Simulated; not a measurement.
We consider spinel ZnGa2O4, described by revPBE (PAW).

Numerical settings: plane-wave cutoff 520 eV, 8×8×8 k mesh, Fermi–Dirac smearing 0.01 eV, scalar-relativistic PAW data made under PBE.

Energies at three volumes about the minimum:

```
V (Å³/atom)  E − E_lowest (meV/atom)
-----------  -----------------------
10.771                          2.27
10.991                          0.00
11.211                          2.09
```

Q: Fit a parabola by hand: where is the minimum, what lattice constant follows, and what is the bulk modulus?

A: Slopes: (0.00 − 2.27)/(10.991 − 10.771) = -10.318 and (2.09 − 0.00)/(11.211 − 10.991) = 9.500 meV/Å³. Curvature E″ = 2 × (9.500 − (-10.318))/(11.211 − 10.771) = 90.082 meV/Å⁶. From the middle of the first interval, the slope vanishes at V0 = 10.8810 − (-10.318)/90.082 = 10.996 Å³/atom. B = V0 E″ = 10.996 × 90.082 meV/Å³ × 0.1602 GPa per meV/Å³ = 159 GPa. With 56 atoms in the cube, a = (56 × 10.996)^(1/3) = 8.508 Å. The full Birch–Murnaghan fit to all volumes gives V0 = 10.991 Å³/atom and B0 = 159 GPa.

Shape and atoms are relaxed at each volume.

Measured, for comparison: lattice constant a 8.336 Å (temperature not stated, not corrected to a static lattice; as tabulated in Errandonea et al. (2009), arXiv:1005.0264).

Note: the bulk modulus comes from volumes at which shape and atoms were relaxed.
